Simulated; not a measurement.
# The sulfur atom (triplet): density functionals in def2-TZVPD, part 2 of 2

Gaussian basis; def2-TZVPD, all electrons in the functionals, frozen cores in the correlation of double hybrids and RPA. Earlier steps stand in the parts before.

## Step 11: r2SCAN0 (unrestricted)

File in.yaml:

```yaml
crystal:
  periodic: [false, false, false]
  atoms:
    - {symbol: S, position_ang: [0.000000, 0.000000, 0.000000]}
basis:
  gaussian: {orbitals: def2-TZVPD}
magnetization: {spin_polarized: true, initial_magnetization: 2}
hamiltonian: {xc: {name: r2SCAN0}}
```

Started as:

```console
> dft run in.yaml --threads 1 --pin off --events-out ev --progress --plain --max-ram 2393MiB
```

The program printed (excerpt; [...] marks lines left out):

```text
Functional definition: r2SCAN0
  name "r2SCAN0"
  cite "Bursch, Neugebauer, Ehlert & Grimme, J. Chem. Phys. 156, 134105 (2022) doi:10.1063/5.0086040"
  cite "Furness, Kaplan, Ning, Perdew & Sun, J. Phys. Chem. Lett. 11, 8208 (2020) doi:10.1021/acs.jpclett.0c02405"
  cite "Furness, Kaplan, Ning, Perdew & Sun, J. Phys. Chem. Lett. 11, 9248 (2020) doi:10.1021/acs.jpclett.0c03077"
  parent r2scan
[...]
315 factors; their error is unknown
[...]
mean field -10832.41177104 eV, -398.0837901134 hartree, gradient 1.7e-5 eV, S^2 2.007894; 0 other end points of the search recorded, 0 dependent functions left out
reference -10832.41178338 eV, -398.0837905667 hartree; 9, 7 occupied and 37, 39 virtual orbitals, 315 factors
Total energy: -10832.41178338 eV, -398.0837905667 hartree
```

Run time: 1.1 s. Hardware: 1 thread of Arm Neoverse V2, shared host.

From the report: ⟨S²⟩ of the determinant 2.008 (pure triplet: 2.00).

## Step 12: BHLYP (unrestricted)

Edit in.yaml of step 11 so:

```diff
@@ -7,2 +7,2 @@
 magnetization: {spin_polarized: true, initial_magnetization: 2}
-hamiltonian: {xc: {name: r2SCAN0}}
+hamiltonian: {xc: {name: BHLYP}}
```

Launched as before.

The program printed:

```text
Functional definition: BHLYP
  name "BHLYP"
  cite "Becke, J. Chem. Phys. 98, 1372 (1993) doi:10.1063/1.464304"
  cite "Becke, Phys. Rev. A 38, 3098 (1988) doi:10.1103/PhysRevA.38.3098"
  cite "Lee, Yang & Parr, Phys. Rev. B 37, 785 (1988) doi:10.1103/PhysRevB.37.785"
  parameter a = 0.5
  exchange = (1 - a)*b88_x + a*exact_x
  correlation = lyp_c
345 factors; their error is unknown
mean field evaluation 1: about -10833.2598 eV, gradient 4.2e0 eV
mean field evaluation 2: about -10833.3626 eV, gradient 1.1e0 eV
mean field evaluation 4: about -10833.3731 eV, gradient 8.4e-2 eV
mean field evaluation 8: about -10833.4357 eV, gradient 2.6e-3 eV
mean field -10833.43566745 eV, -398.1214176123 hartree, gradient 5.1e-5 eV, S^2 2.005504; 0 other end points of the search recorded, 0 dependent functions left out
reference -10833.43578875 eV, -398.1214220700 hartree; 9, 7 occupied and 37, 39 virtual orbitals, 345 factors
Total energy: -10833.43578875 eV, -398.1214220700 hartree
```

Run time: 0.51 s. Hardware: 1 thread of Arm Neoverse V2, shared host.

From the report: ⟨S²⟩ of the determinant 2.006 (pure triplet: 2.00).

## Step 13: CAM-B3LYP (unrestricted)

Edit in.yaml of step 12 so:

```diff
@@ -7,2 +7,2 @@
 magnetization: {spin_polarized: true, initial_magnetization: 2}
-hamiltonian: {xc: {name: BHLYP}}
+hamiltonian: {xc: {name: CAM-B3LYP}}
```

Same command.

The program printed (excerpt; [...] marks lines left out):

```text
Functional definition: CAM-B3LYP
  name "CAM-B3LYP"
  cite "Yanai, Tew & Handy, Chem. Phys. Lett. 393, 51 (2004) doi:10.1016/j.cplett.2004.06.011"
  cite "Iikura, Tsuneda, Yanai & Hirao, J. Chem. Phys. 115, 3540 (2001) doi:10.1063/1.1383587"
  cite "Becke, Phys. Rev. A 38, 3098 (1988) doi:10.1103/PhysRevA.38.3098"
  cite "Lee, Yang & Parr, Phys. Rev. B 37, 785 (1988) doi:10.1103/PhysRevB.37.785"
  cite "Vosko, Wilk & Nusair, Can. J. Phys. 58, 1200 (1980) doi:10.1139/p80-159"
[...]
  # Exact exchange under (alpha + beta erf(omega r))/r, Becke's under what is left of 1/r.
[...]
296 factors; their error is unknown
75 factors; integrals over basis functions are off by at most 2.0e-4 eV
[...]
mean field -10833.59854196 eV, -398.1274031401 hartree, gradient 4.7e-5 eV, S^2 2.004112; 0 other end points of the search recorded, 0 dependent functions left out
reference -10833.59863186 eV, -398.1274064440 hartree; 9, 7 occupied and 37, 39 virtual orbitals, 296 factors
Total energy: -10833.59863186 eV, -398.1274064440 hartree
```

It took 0.57 s on 1 thread of Arm Neoverse V2, shared host.

From the report: ⟨S²⟩ of the determinant 2.004 (pure triplet: 2.00).

## Step 14: wB97X-V (unrestricted)

Edit in.yaml of step 13 so:

```diff
@@ -7,2 +7,2 @@
 magnetization: {spin_polarized: true, initial_magnetization: 2}
-hamiltonian: {xc: {name: CAM-B3LYP}}
+hamiltonian: {xc: {name: wB97X-V}}
```

Same command.

The program printed (excerpt; [...] marks lines left out):

```text
Functional definition: wB97X-V
  name "wB97X-V"
  cite "Mardirossian & Head-Gordon, Phys. Chem. Chem. Phys. 16, 9904 (2014) doi:10.1039/C3CP54374A"
  cite "Becke, J. Chem. Phys. 107, 8554 (1997) doi:10.1063/1.475007"
  cite "Vydrov & Van Voorhis, J. Chem. Phys. 133, 244103 (2010) doi:10.1063/1.3521275"
[...]
      + integral(e_c_pw_opposite_spin*poly(b97_u_opposite, cos0, cos1)) + vv10(b, c)
296 factors; their error is unknown
60 factors; integrals over basis functions are off by at most 2.2e-4 eV
[...]
mean field -10831.45991348 eV, -398.0488099932 hartree, gradient 4.1e-5 eV, S^2 2.003834; 0 other end points of the search recorded, 0 dependent functions left out
reference -10831.45991248 eV, -398.0488099564 hartree; 9, 7 occupied and 37, 39 virtual orbitals, 296 factors
Total energy: -10831.45991248 eV, -398.0488099564 hartree
```

Wall time 1.4 s (1 thread of Arm Neoverse V2, shared host).

From the report: ⟨S²⟩ of the determinant 2.004 (pure triplet: 2.00).

## Step 15: wB97M-V (unrestricted)

Edit in.yaml of step 14 so:

```diff
@@ -7,2 +7,3 @@
 magnetization: {spin_polarized: true, initial_magnetization: 2}
-hamiltonian: {xc: {name: wB97X-V}}
+hamiltonian: {xc: {name: wB97M-V}}
+output: {orbitals: {seedname: orbitals}}
```

Launched as before.

The program printed (excerpt; [...] marks lines left out):

```text
Functional definition: wB97M-V
  name "wB97M-V"
  cite "Mardirossian & Head-Gordon, J. Chem. Phys. 144, 214110 (2016) doi:10.1063/1.4952647"
  cite "Becke, J. Chem. Phys. 107, 8554 (1997) doi:10.1063/1.475007"
  cite "Vydrov & Van Voorhis, J. Chem. Phys. 133, 244103 (2010) doi:10.1063/1.3521275"
  # Of w^i u^j: cxij and so on, Table III.
[...]
  gx(w, u) = 1 - cx + cx01*u + cx10*w
  gss(w, u) = css00 + css04*u^4 + css10*w + css20*w^2 + css43*w^4*u^3
  gos(w, u) = cos00 + cos10*w + (cos20 + cos21*u)*w^2 + (cos60 + cos61*u)*w^6
[...]
      + integral(e_c_pw_mod_opposite_spin*gos(b97_w_opposite, b97_u_opposite)) + vv10(b, c)
296 factors; their error is unknown
60 factors; integrals over basis functions are off by at most 2.2e-4 eV
[...]
mean field -10832.62157349 eV, -398.0915002113 hartree, gradient 4.2e-5 eV, S^2 2.003043; 0 other end points of the search recorded, 0 dependent functions left out
reference -10832.62162580 eV, -398.0915021335 hartree; 9, 7 occupied and 37, 39 virtual orbitals, 296 factors
Total energy: -10832.62162580 eV, -398.0915021335 hartree
```

Wall time 1.5 s (1 thread of Arm Neoverse V2, shared host).

From the report: ⟨S²⟩ of the determinant 2.003 (pure triplet: 2.00).

## Step 16: HSE06 (unrestricted)

Edit in.yaml of step 15 so:

```diff
@@ -7,3 +7,2 @@
 magnetization: {spin_polarized: true, initial_magnetization: 2}
-hamiltonian: {xc: {name: wB97M-V}}
-output: {orbitals: {seedname: orbitals}}
+hamiltonian: {xc: {name: HSE06}}
```

The command is unchanged.

The program printed (excerpt; [...] marks lines left out):

```text
Functional definition: HSE06
  name "HSE06"
  cite "Heyd, Scuseria & Ernzerhof, J. Chem. Phys. 118, 8207 (2003) doi:10.1063/1.1564060"
  cite "Krukau, Vydrov, Izmaylov & Scuseria, J. Chem. Phys. 125, 224106 (2006) doi:10.1063/1.2404663"
  cite "Heyd & Scuseria, J. Chem. Phys. 120, 7274 (2004) doi:10.1063/1.1668634"
  cite "Ernzerhof & Perdew, J. Chem. Phys. 109, 3313 (1998) doi:10.1063/1.476928"
  cite "Perdew, Burke & Ernzerhof, Phys. Rev. Lett. 77, 3865 (1996) doi:10.1103/PhysRevLett.77.3865"
  parent pbe
[...]
  # The whole range is PBE's own exchange, as in plane waves. The composition of these papers is wPBEh.
[...]
315 factors; their error is unknown
22 factors; integrals over basis functions are off by at most 5.4e-4 eV
[...]
mean field -10829.22767207 eV, -397.9667766344 hartree, gradient 9.8e-6 eV, S^2 2.005135; 0 other end points of the search recorded, 0 dependent functions left out
reference -10829.22771561 eV, -397.9667782344 hartree; 9, 7 occupied and 37, 39 virtual orbitals, 315 factors
Total energy: -10829.22771561 eV, -397.9667782344 hartree
```

It took 0.6 s on 1 thread of Arm Neoverse V2, shared host.

From the report: ⟨S²⟩ of the determinant 2.005 (pure triplet: 2.00).

## Step 17: B2PLYP (unrestricted)

Edit in.yaml of step 16 so:

```diff
@@ -7,2 +7,3 @@
 magnetization: {spin_polarized: true, initial_magnetization: 2}
-hamiltonian: {xc: {name: HSE06}}
+hamiltonian: {xc: {name: B2PLYP}}
+correlation: {electrons: outside_noble_gas}
```

Launched as before.

The program printed (excerpt; [...] marks lines left out):

```text
Functional definition: B2PLYP
  name "B2PLYP"
  cite "Grimme, J. Chem. Phys. 124, 034108 (2006) doi:10.1063/1.2148954"
  cite "Becke, Phys. Rev. A 38, 3098 (1988) doi:10.1103/PhysRevA.38.3098"
  cite "Lee, Yang & Parr, Phys. Rev. B 37, 785 (1988) doi:10.1103/PhysRevB.37.785"
[...]
271 factors; integrals over basis functions are off by at most 1.7e-4 eV
[...]
mean field -10828.82298651 eV, -397.9519047145 hartree, gradient 3.8e-6 eV, S^2 2.006530; 0 other end points of the search recorded, 0 dependent functions left out
5 core orbitals not correlated: weight in the atoms' cores, before any rotation towards them, 1.000 or more for the frozen orbitals, at most 0.000 for the correlated occupied ones
reference -10828.82310029 eV, -397.9519088957 hartree; 4, 2 occupied and 37, 39 virtual orbitals, 271 factors
second order -3.89167455 eV of doubles, -0.00000000 eV of singles
Total energy: -10829.87385242 eV, -397.9905233242 hartree
```

It took 0.6 s on 1 thread of Arm Neoverse V2, shared host.

From the report: ⟨S²⟩ of the determinant 2.007 (pure triplet: 2.00).

## Step 18: PBE-QIDH (unrestricted)

Edit in.yaml of step 17 so:

```diff
@@ -7,3 +7,3 @@
 magnetization: {spin_polarized: true, initial_magnetization: 2}
-hamiltonian: {xc: {name: B2PLYP}}
+hamiltonian: {xc: {name: PBE-QIDH}}
 correlation: {electrons: outside_noble_gas}
```

Same command.

The program printed (excerpt; [...] marks lines left out):

```text
Functional definition: PBE-QIDH
  name "PBE-QIDH"
  cite "Brémond, Sancho-García, Pérez-Jiménez & Adamo, J. Chem. Phys. 141, 031101 (2014) doi:10.1063/1.4890314"
  cite "Perdew, Burke & Ernzerhof, Phys. Rev. Lett. 77, 3865 (1996) doi:10.1103/PhysRevLett.77.3865"
[...]
271 factors; integrals over basis functions are off by at most 1.7e-4 eV
[...]
mean field -10825.90626650 eV, -397.8447172312 hartree, gradient 9.3e-7 eV, S^2 2.008530; 0 other end points of the search recorded, 0 dependent functions left out
5 core orbitals not correlated: weight in the atoms' cores, before any rotation towards them, 1.000 or more for the frozen orbitals, at most 0.000 for the correlated occupied ones
reference -10825.90627778 eV, -397.8447176457 hartree; 4, 2 occupied and 37, 39 virtual orbitals, 271 factors
second order -3.57658743 eV of doubles, -0.00000000 eV of singles
Total energy: -10827.09847359 eV, -397.8885300336 hartree
```

Run time: 0.57 s. Hardware: 1 thread of Arm Neoverse V2, shared host.

From the report: ⟨S²⟩ of the determinant 2.009 (pure triplet: 2.00).

## Step 19: RPA-PBE

File in.yaml:

```yaml
crystal:
  periodic: [false, false, false]
  atoms:
    - {symbol: S, position_ang: [0.000000, 0.000000, 0.000000]}
basis:
  gaussian: {orbitals: def2-TZVPD}
magnetization: {spin_polarized: true, initial_magnetization: 2}
hamiltonian: {xc: {name: PBE}}
correlation: {method: rpa, electrons: outside_noble_gas}
```

The command is unchanged.

The program printed (excerpt; [...] marks lines left out):

```text
Functional definition: PBE
  name "PBE"
  cite "Perdew, Burke & Ernzerhof, Phys. Rev. Lett. 77, 3865 (1996) doi:10.1103/PhysRevLett.77.3865"
  parent pbe
[...]
271 factors; integrals over basis functions are off by at most 1.7e-4 eV
[...]
mean field -10828.47450616 eV, -397.9390982976 hartree, gradient 6.0e-6 eV, S^2 2.003944; 4 other end points of the search recorded, 0 dependent functions left out
5 core orbitals not correlated: weight in the atoms' cores, before any rotation towards them, 1.000 or more for the frozen orbitals, at most 0.000 for the correlated occupied ones
reference -10816.33571987 eV, -397.4930061294 hartree; 4, 2 occupied and 37, 39 virtual orbitals, 271 factors
Total energy: -10822.64278218 eV, -397.7247863943 hartree
```

Run time: 1.3 s. Hardware: 1 thread of Arm Neoverse V2, shared host.

From the report: ⟨S²⟩ of the determinant 2.004 (pure triplet: 2.00).

## Step 20: Side by side

```tsv
functional	energy (eV)	⟨S²⟩	time
SPW92	-10795.3375	2.002	0.51 s
PBE	-10828.4746	2.004	0.96 s
BLYP	-10833.3178	2.003	1.1 s
revPBE	-10831.2854	2.004	0.93 s
r2SCAN	-10832.4199	2.007	1.8 s
B97M-V	-10830.3064	2.006	2.8 s
PBE0	-10829.4296	2.005	0.48 s
B3LYP	-10833.7513	2.004	0.51 s
r2SCANh	-10832.4153	2.008	1.2 s
r2SCAN0	-10832.4118	2.008	1.1 s
BHLYP	-10833.4358	2.006	0.51 s
CAM-B3LYP	-10833.5986	2.004	0.57 s
wB97X-V	-10831.4599	2.004	1.4 s
wB97M-V	-10832.6216	2.003	1.5 s
HSE06	-10829.2277	2.005	0.6 s
B2PLYP	-10829.8739	2.007	0.6 s
PBE-QIDH	-10827.0985	2.009	0.57 s
RPA-PBE	-10822.6428	2.004	1.3 s
```

Orbital levels of the runs that wrote orbitals: PBE HOMO -6.15, LUMO -5.65 eV; PBE0 HOMO -7.41, LUMO -4.37 eV; wB97M-V HOMO -9.63, LUMO -2.40 eV.

## Step 21: Outcome

This closing draws on all 2 parts.

| quantity | value |
| --- | --- |
| spread of total energies | 38.4 eV |
| quickest, slowest | PBE0 0.48 s, B97M-V 2.8 s |

In words: Total energies of different functionals can't be ranked; only differences within one functional count. These atomic energies are the zero for atomisation energies at the same level.
